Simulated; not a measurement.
**LiC− (triplet): B2PLYP, PBE-QIDH over a scan of the distance C1–Li2, 6-31++G****

Aim: run LiC− (triplet) with these functionals over a scan of the distance C1–Li2, and hold them against the top wave-function level at the same points.

Method: 6-31++G**, all electrons in the functionals, frozen cores in the correlation of double hybrids and RPA; program: unnamed code, Gaussian basis.

Plan: B2PLYP, PBE-QIDH, at 1.648 Å; 1.817 Å; 2.011 Å; 2.177 Å; 2.407 Å; 2.774 Å; 3.153 Å; 3.652 Å; 4.437 Å; 5.439 Å; 6.944 Å.

48 further runs of the same task are left out: 34 for a known fault of the program, 12 that didn't finish, 2 set aside as unsound or not needed. Runs told in other sessions of the task aren't counted.

## 1. The system

The geometry derives from a PBE0/def2-TZVPD stationary point (not a proven minimum). One bond is set to the value named and the two fragments are kept rigid.

2 atoms, charge -1, spin multiplicity 3.

Atoms are counted from 1 here; the program's logs count them from 0.

Bond lengths: C1–Li2 2.011 Å.

No dispersion term is added.

The geometry shown and the zero of energy belong to the point 2.011 Å. The yardstick, FCI, and other wave-function levels (R restricted, U unrestricted, valence and pair active spaces) come from earlier runs.

## 2. B2PLYP, 1.648 Å

in.yaml

```yaml
crystal:
  periodic: [false, false, false]
  atoms:
    - {symbol: C, position_ang: [0.000000, 0.000000, 0.000000]}
    - {symbol: Li, position_ang: [0.000000, 0.000000, 1.648000]}
basis:
  gaussian: {orbitals: "6-31++G**"}
total_charge: -1
magnetization: {spin_polarized: true, initial_magnetization: 2}
hamiltonian: {xc: {name: B2PLYP}}
correlation: {electrons: outside_noble_gas}
```

On the command line:

```sh
$ dft run in.yaml --threads 1 --pin off --events-out ev --progress --plain --max-ram 2393MiB
```

The log of the run:

```text
Functional definition: B2PLYP
  name "B2PLYP"
  cite "Grimme, J. Chem. Phys. 124, 034108 (2006) doi:10.1063/1.2148954"
  cite "Becke, Phys. Rev. A 38, 3098 (1988) doi:10.1103/PhysRevA.38.3098"
  cite "Lee, Yang & Parr, Phys. Rev. B 37, 785 (1988) doi:10.1103/PhysRevB.37.785"
  parameter a = 0.53
  parameter c = 0.27
  exchange = (1 - a)*b88_x + a*exact_x
  correlation = (1 - c)*lyp_c + c*(mp2_os + mp2_ss)
350 factors; integrals over basis functions are off by at most 4.6e-4 eV
mean field evaluation 1: about -1229.8267 eV, gradient 1.6e1 eV
mean field evaluation 2: about -1229.8454 eV, gradient 1.6e1 eV
mean field evaluation 4: about -1233.4327 eV, gradient 2.6e0 eV
mean field evaluation 8: about -1233.9000 eV, gradient 1.4e-1 eV
mean field evaluation 16: about -1233.9012 eV, gradient 3.6e-4 eV
mean field evaluation 32: about -1233.8991 eV, gradient 2.7e-1 eV
mean field evaluation 64: about -1233.2940 eV, gradient 3.0e-4 eV
mean field evaluation 96: about -1233.2891 eV, gradient 1.2e-1 eV
mean field evaluation 128: about -1233.2940 eV, gradient 3.9e-4 eV
mean field evaluation 160: about -1233.9002 eV, gradient 2.2e-1 eV
mean field evaluation 192: about -1233.2931 eV, gradient 1.3e0 eV
mean field -1233.90123311 eV, -45.3450339484 hartree, gradient 3.8e-6 eV, S^2 2.992945; 14 other end points of the search recorded, 0 dependent functions left out
2 core orbitals not correlated: weight in the atoms' cores, before any rotation towards them, 1.000 or more for the frozen orbitals, at most 0.000 for the correlated occupied ones
reference -1233.90135894 eV, -45.3450385725 hartree; 4, 2 occupied and 32, 34 virtual orbitals, 350 factors
second order -2.47856765 eV of doubles, -0.00000000 eV of singles
Total energy: -1234.57057220 eV, -45.3696317064 hartree
```

It took 7 s on 1 thread of Arm Neoverse V1, shared host.

From the report: ⟨S²⟩ of the determinant 2.993 (pure triplet: 2.00). The determinant of B2PLYP (⟨S²⟩ 2.99) is far from a pure spin state, so its energy mixes those of several spin states; that is harmless only where they are near-degenerate.

## 3. B2PLYP, 1.817 Å

Changes to in.yaml since step 2:

```diff
@@ -4,3 +4,3 @@
     - {symbol: C, position_ang: [0.000000, 0.000000, 0.000000]}
-    - {symbol: Li, position_ang: [0.000000, 0.000000, 1.648000]}
+    - {symbol: Li, position_ang: [0.000000, 0.000000, 1.817000]}
 basis:
```

The command is unchanged.

The log of the run, cut to the lines that bear on the results:

```text
Functional definition: B2PLYP
  name "B2PLYP"
  cite "Grimme, J. Chem. Phys. 124, 034108 (2006) doi:10.1063/1.2148954"
  cite "Becke, Phys. Rev. A 38, 3098 (1988) doi:10.1103/PhysRevA.38.3098"
  cite "Lee, Yang & Parr, Phys. Rev. B 37, 785 (1988) doi:10.1103/PhysRevB.37.785"
[...]
350 factors; integrals over basis functions are off by at most 3.7e-4 eV
[...]
mean field -1234.31995959 eV, -45.3604218630 hartree, gradient 4.2e-6 eV, S^2 2.985386; 12 other end points of the search recorded, 0 dependent functions left out
2 core orbitals not correlated: weight in the atoms' cores, before any rotation towards them, 1.000 or more for the frozen orbitals, at most 0.000 for the correlated occupied ones
reference -1234.32008535 eV, -45.3604264843 hartree; 4, 2 occupied and 32, 34 virtual orbitals, 350 factors
second order -2.49273422 eV of doubles, -0.00000000 eV of singles
Total energy: -1234.99312359 eV, -45.3851601833 hartree
```

It took 6 s on 1 thread of Arm Neoverse V1, shared host.

From the report: ⟨S²⟩ of the determinant 2.985 (pure triplet: 2.00). The determinant of B2PLYP (⟨S²⟩ 2.99) is far from a pure spin state, so its energy mixes those of several spin states; that is harmless only where they are near-degenerate.

## 4. B2PLYP, 2.011 Å

Changes to in.yaml since step 3:

```diff
@@ -4,3 +4,3 @@
     - {symbol: C, position_ang: [0.000000, 0.000000, 0.000000]}
-    - {symbol: Li, position_ang: [0.000000, 0.000000, 1.817000]}
+    - {symbol: Li, position_ang: [0.000000, 0.000000, 2.011200]}
 basis:
```

Launched as before.

The log of the run, cut to the lines that bear on the results:

```text
Functional definition: B2PLYP
  name "B2PLYP"
  cite "Grimme, J. Chem. Phys. 124, 034108 (2006) doi:10.1063/1.2148954"
  cite "Becke, Phys. Rev. A 38, 3098 (1988) doi:10.1103/PhysRevA.38.3098"
  cite "Lee, Yang & Parr, Phys. Rev. B 37, 785 (1988) doi:10.1103/PhysRevB.37.785"
[...]
350 factors; integrals over basis functions are off by at most 3.9e-4 eV
[...]
mean field -1234.43329182 eV, -45.3645867453 hartree, gradient 5.9e-6 eV, S^2 2.975802; 11 other end points of the search recorded, 0 dependent functions left out
2 core orbitals not correlated: weight in the atoms' cores, before any rotation towards them, 1.000 or more for the frozen orbitals, at most 0.000 for the correlated occupied ones
reference -1234.43341779 eV, -45.3645913746 hartree; 4, 2 occupied and 32, 34 virtual orbitals, 350 factors
second order -2.52003256 eV of doubles, -0.00000000 eV of singles
Total energy: -1235.11382658 eV, -45.3895959365 hartree
```

Run time: 6.5 s. Hardware: 1 thread of Arm Neoverse V1, shared host.

From the report: ⟨S²⟩ of the determinant 2.976 (pure triplet: 2.00). The determinant of B2PLYP (⟨S²⟩ 2.98) is far from a pure spin state, so its energy mixes those of several spin states; that is harmless only where they are near-degenerate.

## 5. B2PLYP, 2.177 Å

Changes to in.yaml since step 4:

```diff
@@ -4,3 +4,3 @@
     - {symbol: C, position_ang: [0.000000, 0.000000, 0.000000]}
-    - {symbol: Li, position_ang: [0.000000, 0.000000, 2.011200]}
+    - {symbol: Li, position_ang: [0.000000, 0.000000, 2.177000]}
 basis:
```

The command is unchanged.

The log of the run, cut to the lines that bear on the results:

```text
Functional definition: B2PLYP
  name "B2PLYP"
  cite "Grimme, J. Chem. Phys. 124, 034108 (2006) doi:10.1063/1.2148954"
  cite "Becke, Phys. Rev. A 38, 3098 (1988) doi:10.1103/PhysRevA.38.3098"
  cite "Lee, Yang & Parr, Phys. Rev. B 37, 785 (1988) doi:10.1103/PhysRevB.37.785"
[...]
350 factors; integrals over basis functions are off by at most 4.5e-4 eV
[...]
mean field -1234.37903550 eV, -45.3625928623 hartree, gradient 2.1e-6 eV, S^2 2.967731; 6 other end points of the search recorded, 0 dependent functions left out
2 core orbitals not correlated: weight in the atoms' cores, before any rotation towards them, 1.000 or more for the frozen orbitals, at most 0.000 for the correlated occupied ones
reference -1234.37916269 eV, -45.3625975365 hartree; 4, 2 occupied and 32, 34 virtual orbitals, 350 factors
second order -2.54214563 eV of doubles, -0.00000000 eV of singles
Total energy: -1235.06554201 eV, -45.3878215112 hartree
```

Run time: 2.6 s. Hardware: 1 thread of Arm Neoverse V1, shared host.

From the report: ⟨S²⟩ of the determinant 2.968 (pure triplet: 2.00). The determinant of B2PLYP (⟨S²⟩ 2.97) is far from a pure spin state, so its energy mixes those of several spin states; that is harmless only where they are near-degenerate.

From 2.011 Å: +1.1 kcal/mol.

## 6. B2PLYP, 2.407 Å

Changes to in.yaml since step 5:

```diff
@@ -4,3 +4,3 @@
     - {symbol: C, position_ang: [0.000000, 0.000000, 0.000000]}
-    - {symbol: Li, position_ang: [0.000000, 0.000000, 2.177000]}
+    - {symbol: Li, position_ang: [0.000000, 0.000000, 2.407000]}
 basis:
```

The command is unchanged.

The log of the run, cut to the lines that bear on the results:

```text
Functional definition: B2PLYP
  name "B2PLYP"
  cite "Grimme, J. Chem. Phys. 124, 034108 (2006) doi:10.1063/1.2148954"
  cite "Becke, Phys. Rev. A 38, 3098 (1988) doi:10.1103/PhysRevA.38.3098"
  cite "Lee, Yang & Parr, Phys. Rev. B 37, 785 (1988) doi:10.1103/PhysRevB.37.785"
[...]
350 factors; integrals over basis functions are off by at most 4.9e-4 eV
[...]
mean field -1234.20988535 eV, -45.3563767090 hartree, gradient 1.0e-6 eV, S^2 2.957753; 7 other end points of the search recorded, 0 dependent functions left out
2 core orbitals not correlated: weight in the atoms' cores, before any rotation towards them, 1.000 or more for the frozen orbitals, at most 0.000 for the correlated occupied ones
reference -1234.21001273 eV, -45.3563813902 hartree; 4, 2 occupied and 32, 34 virtual orbitals, 350 factors
second order -2.56268217 eV of doubles, -0.00000000 eV of singles
Total energy: -1234.90193692 eV, -45.3818091351 hartree
```

Run time: 6 s. Hardware: 1 thread of Arm Neoverse V1, shared host.

From the report: ⟨S²⟩ of the determinant 2.958 (pure triplet: 2.00). The determinant of B2PLYP (⟨S²⟩ 2.96) is far from a pure spin state, so its energy mixes those of several spin states; that is harmless only where they are near-degenerate.

From 2.011 Å: +4.9 kcal/mol.

## 7. B2PLYP, 2.774 Å

Changes to in.yaml since step 6:

```diff
@@ -4,3 +4,3 @@
     - {symbol: C, position_ang: [0.000000, 0.000000, 0.000000]}
-    - {symbol: Li, position_ang: [0.000000, 0.000000, 2.407000]}
+    - {symbol: Li, position_ang: [0.000000, 0.000000, 2.774000]}
 basis:
```

The command is unchanged.

The log of the run, cut to the lines that bear on the results:

```text
Functional definition: B2PLYP
  name "B2PLYP"
  cite "Grimme, J. Chem. Phys. 124, 034108 (2006) doi:10.1063/1.2148954"
  cite "Becke, Phys. Rev. A 38, 3098 (1988) doi:10.1103/PhysRevA.38.3098"
  cite "Lee, Yang & Parr, Phys. Rev. B 37, 785 (1988) doi:10.1103/PhysRevB.37.785"
[...]
350 factors; integrals over basis functions are off by at most 6.2e-4 eV
[...]
mean field -1233.89099279 eV, -45.3446576237 hartree, gradient 1.4e-6 eV, S^2 2.946082; 9 other end points of the search recorded, 0 dependent functions left out
2 core orbitals not correlated: weight in the atoms' cores, before any rotation towards them, 1.000 or more for the frozen orbitals, at most 0.000 for the correlated occupied ones
reference -1233.89111511 eV, -45.3446621189 hartree; 4, 2 occupied and 32, 34 virtual orbitals, 350 factors
second order -2.57477602 eV of doubles, -0.00000000 eV of singles
Total energy: -1234.58630464 eV, -45.3702098628 hartree
```

Run time: 9 s. Hardware: 1 thread of Arm Neoverse V1, shared host.

From the report: ⟨S²⟩ of the determinant 2.946 (pure triplet: 2.00). The determinant of B2PLYP (⟨S²⟩ 2.95) is far from a pure spin state, so its energy mixes those of several spin states; that is harmless only where they are near-degenerate.

From 2.011 Å: +12.2 kcal/mol.

## 8. B2PLYP, 3.153 Å

Changes to in.yaml since step 7:

```diff
@@ -4,3 +4,3 @@
     - {symbol: C, position_ang: [0.000000, 0.000000, 0.000000]}
-    - {symbol: Li, position_ang: [0.000000, 0.000000, 2.774000]}
+    - {symbol: Li, position_ang: [0.000000, 0.000000, 3.153000]}
 basis:
```

The command is unchanged.

The log of the run, cut to the lines that bear on the results:

```text
Functional definition: B2PLYP
  name "B2PLYP"
  cite "Grimme, J. Chem. Phys. 124, 034108 (2006) doi:10.1063/1.2148954"
  cite "Becke, Phys. Rev. A 38, 3098 (1988) doi:10.1103/PhysRevA.38.3098"
  cite "Lee, Yang & Parr, Phys. Rev. B 37, 785 (1988) doi:10.1103/PhysRevB.37.785"
[...]
350 factors; integrals over basis functions are off by at most 5.8e-4 eV
[...]
mean field -1233.59810574 eV, -45.3338942231 hartree, gradient 1.6e-6 eV, S^2 2.939453; 9 other end points of the search recorded, 0 dependent functions left out
2 core orbitals not correlated: weight in the atoms' cores, before any rotation towards them, 1.000 or more for the frozen orbitals, at most 0.000 for the correlated occupied ones
reference -1233.59822843 eV, -45.3338987318 hartree; 4, 2 occupied and 32, 34 virtual orbitals, 350 factors
second order -2.57793575 eV of doubles, -0.00000000 eV of singles
Total energy: -1234.29427108 eV, -45.3594778275 hartree
```

Wall time 9 s (1 thread of Arm Neoverse V1, shared host).

From the report: ⟨S²⟩ of the determinant 2.939 (pure triplet: 2.00). The determinant of B2PLYP (⟨S²⟩ 2.94) is far from a pure spin state, so its energy mixes those of several spin states; that is harmless only where they are near-degenerate.

From 2.011 Å: +18.9 kcal/mol.

## 9. B2PLYP, 3.652 Å

Changes to in.yaml since step 8:

```diff
@@ -4,3 +4,3 @@
     - {symbol: C, position_ang: [0.000000, 0.000000, 0.000000]}
-    - {symbol: Li, position_ang: [0.000000, 0.000000, 3.153000]}
+    - {symbol: Li, position_ang: [0.000000, 0.000000, 3.652000]}
 basis:
```

Same command.

The log of the run, cut to the lines that bear on the results:

```text
Functional definition: B2PLYP
  name "B2PLYP"
  cite "Grimme, J. Chem. Phys. 124, 034108 (2006) doi:10.1063/1.2148954"
  cite "Becke, Phys. Rev. A 38, 3098 (1988) doi:10.1103/PhysRevA.38.3098"
  cite "Lee, Yang & Parr, Phys. Rev. B 37, 785 (1988) doi:10.1103/PhysRevB.37.785"
[...]
350 factors; integrals over basis functions are off by at most 5.5e-4 eV
[...]
mean field -1233.30490534 eV, -45.3231193071 hartree, gradient 2.5e-6 eV, S^2 2.937372; 9 other end points of the search recorded, 0 dependent functions left out
2 core orbitals not correlated: weight in the atoms' cores, before any rotation towards them, 1.000 or more for the frozen orbitals, at most 0.000 for the correlated occupied ones
reference -1233.30503333 eV, -45.3231240108 hartree; 4, 2 occupied and 32, 34 virtual orbitals, 350 factors
second order -2.58324959 eV of doubles, -0.00000000 eV of singles
Total energy: -1234.00251072 eV, -45.3487558321 hartree
```

Wall time 7 s (1 thread of Arm Neoverse V1, shared host).

From the report: ⟨S²⟩ of the determinant 2.937 (pure triplet: 2.00). The determinant of B2PLYP (⟨S²⟩ 2.94) is far from a pure spin state, so its energy mixes those of several spin states; that is harmless only where they are near-degenerate.

From 2.011 Å: +25.6 kcal/mol.

## 10. B2PLYP, 4.437 Å

Changes to in.yaml since step 9:

```diff
@@ -4,3 +4,3 @@
     - {symbol: C, position_ang: [0.000000, 0.000000, 0.000000]}
-    - {symbol: Li, position_ang: [0.000000, 0.000000, 3.652000]}
+    - {symbol: Li, position_ang: [0.000000, 0.000000, 4.437000]}
 basis:
```

The command is unchanged.

The log of the run, cut to the lines that bear on the results:

```text
Functional definition: B2PLYP
  name "B2PLYP"
  cite "Grimme, J. Chem. Phys. 124, 034108 (2006) doi:10.1063/1.2148954"
  cite "Becke, Phys. Rev. A 38, 3098 (1988) doi:10.1103/PhysRevA.38.3098"
  cite "Lee, Yang & Parr, Phys. Rev. B 37, 785 (1988) doi:10.1103/PhysRevB.37.785"
[...]
350 factors; integrals over basis functions are off by at most 4.7e-4 eV
[...]
mean field -1233.01705810 eV, -45.3125411163 hartree, gradient 6.4e-6 eV, S^2 2.944004; 15 other end points of the search recorded, 0 dependent functions left out
2 core orbitals not correlated: weight in the atoms' cores, before any rotation towards them, 1.000 or more for the frozen orbitals, at most 0.000 for the correlated occupied ones
reference -1233.01719111 eV, -45.3125460042 hartree; 4, 2 occupied and 32, 34 virtual orbitals, 350 factors
second order -2.58847200 eV of doubles, -0.00000000 eV of singles
Total energy: -1233.71607855 eV, -45.3382296439 hartree
```

It took 9.5 s on 1 thread of Arm Neoverse V1, shared host.

From the report: ⟨S²⟩ of the determinant 2.944 (pure triplet: 2.00). The determinant of B2PLYP (⟨S²⟩ 2.94) is far from a pure spin state, so its energy mixes those of several spin states; that is harmless only where they are near-degenerate.

From 2.011 Å: +32.2 kcal/mol.

## 11. B2PLYP, 5.439 Å

Changes to in.yaml since step 10:

```diff
@@ -4,3 +4,3 @@
     - {symbol: C, position_ang: [0.000000, 0.000000, 0.000000]}
-    - {symbol: Li, position_ang: [0.000000, 0.000000, 4.437000]}
+    - {symbol: Li, position_ang: [0.000000, 0.000000, 5.439000]}
 basis:
```

Launched as before.

The log of the run, cut to the lines that bear on the results:

```text
Functional definition: B2PLYP
  name "B2PLYP"
  cite "Grimme, J. Chem. Phys. 124, 034108 (2006) doi:10.1063/1.2148954"
  cite "Becke, Phys. Rev. A 38, 3098 (1988) doi:10.1103/PhysRevA.38.3098"
  cite "Lee, Yang & Parr, Phys. Rev. B 37, 785 (1988) doi:10.1103/PhysRevB.37.785"
[...]
350 factors; integrals over basis functions are off by at most 4.3e-4 eV
[...]
mean field -1232.83110278 eV, -45.3057073842 hartree, gradient 6.5e-6 eV, S^2 2.957781; 15 other end points of the search recorded, 0 dependent functions left out
2 core orbitals not correlated: weight in the atoms' cores, before any rotation towards them, 1.000 or more for the frozen orbitals, at most 0.000 for the correlated occupied ones
reference -1232.83124311 eV, -45.3057125412 hartree; 4, 2 occupied and 32, 34 virtual orbitals, 350 factors
second order -2.58110625 eV of doubles, -0.00000000 eV of singles
Total energy: -1233.52814180 eV, -45.3313230956 hartree
```

It took 9.5 s on 1 thread of Arm Neoverse V1, shared host.

From the report: ⟨S²⟩ of the determinant 2.958 (pure triplet: 2.00). The determinant of B2PLYP (⟨S²⟩ 2.96) is far from a pure spin state, so its energy mixes those of several spin states; that is harmless only where they are near-degenerate.

From 2.011 Å: +36.6 kcal/mol.

## 12. B2PLYP, 6.944 Å

Changes to in.yaml since step 11:

```diff
@@ -4,3 +4,3 @@
     - {symbol: C, position_ang: [0.000000, 0.000000, 0.000000]}
-    - {symbol: Li, position_ang: [0.000000, 0.000000, 5.439000]}
+    - {symbol: Li, position_ang: [0.000000, 0.000000, 6.944000]}
 basis:
```

Launched as before.

The log of the run, cut to the lines that bear on the results:

```text
Functional definition: B2PLYP
  name "B2PLYP"
  cite "Grimme, J. Chem. Phys. 124, 034108 (2006) doi:10.1063/1.2148954"
  cite "Becke, Phys. Rev. A 38, 3098 (1988) doi:10.1103/PhysRevA.38.3098"
  cite "Lee, Yang & Parr, Phys. Rev. B 37, 785 (1988) doi:10.1103/PhysRevB.37.785"
[...]
350 factors; integrals over basis functions are off by at most 4.0e-4 eV
[...]
mean field -1232.71969933 eV, -45.3016133829 hartree, gradient 2.3e-6 eV, S^2 2.964674; 21 other end points of the search recorded, 0 dependent functions left out
2 core orbitals not correlated: weight in the atoms' cores, before any rotation towards them, 1.000 or more for the frozen orbitals, at most 0.000 for the correlated occupied ones
reference -1232.71984740 eV, -45.3016188243 hartree; 4, 2 occupied and 32, 34 virtual orbitals, 350 factors
second order -2.57537541 eV of doubles, -0.00000000 eV of singles
Total energy: -1233.41519876 eV, -45.3271725154 hartree
```

It took 15 s on 1 thread of Arm Neoverse V1, shared host.

From the report: ⟨S²⟩ of the determinant 2.965 (pure triplet: 2.00). The determinant of B2PLYP (⟨S²⟩ 2.96) is far from a pure spin state, so its energy mixes those of several spin states; that is harmless only where they are near-degenerate.

From 2.011 Å: +39.2 kcal/mol.

## 13. PBE-QIDH, 1.648 Å

in.yaml

```yaml
crystal:
  periodic: [false, false, false]
  atoms:
    - {symbol: C, position_ang: [0.000000, 0.000000, 0.000000]}
    - {symbol: Li, position_ang: [0.000000, 0.000000, 1.648000]}
basis:
  gaussian: {orbitals: "6-31++G**"}
total_charge: -1
magnetization: {spin_polarized: true, initial_magnetization: 2}
hamiltonian: {xc: {name: PBE-QIDH}}
correlation: {electrons: outside_noble_gas}
```

Launched as before.

The log of the run, cut to the lines that bear on the results:

```text
Functional definition: PBE-QIDH
  name "PBE-QIDH"
  cite "Brémond, Sancho-García, Pérez-Jiménez & Adamo, J. Chem. Phys. 141, 031101 (2014) doi:10.1063/1.4890314"
  cite "Perdew, Burke & Ernzerhof, Phys. Rev. Lett. 77, 3865 (1996) doi:10.1103/PhysRevLett.77.3865"
[...]
350 factors; integrals over basis functions are off by at most 4.6e-4 eV
[...]
mean field -1232.94716244 eV, -45.3099724979 hartree, gradient 3.1e-6 eV, S^2 2.995855; 6 other end points of the search recorded, 0 dependent functions left out
2 core orbitals not correlated: weight in the atoms' cores, before any rotation towards them, 1.000 or more for the frozen orbitals, at most 0.000 for the correlated occupied ones
reference -1232.94717971 eV, -45.3099731326 hartree; 4, 2 occupied and 32, 34 virtual orbitals, 350 factors
second order -2.25522034 eV of doubles, -0.00000000 eV of singles
Total energy: -1233.69891982 eV, -45.3375990722 hartree
```

Run time: 2.8 s. Hardware: 1 thread of Arm Neoverse V1, shared host.

From the report: ⟨S²⟩ of the determinant 2.996 (pure triplet: 2.00). The determinant of PBE-QIDH (⟨S²⟩ 3.00) is far from a pure spin state, so its energy mixes those of several spin states; that is harmless only where they are near-degenerate.

(Continued in part 2 of 2.)
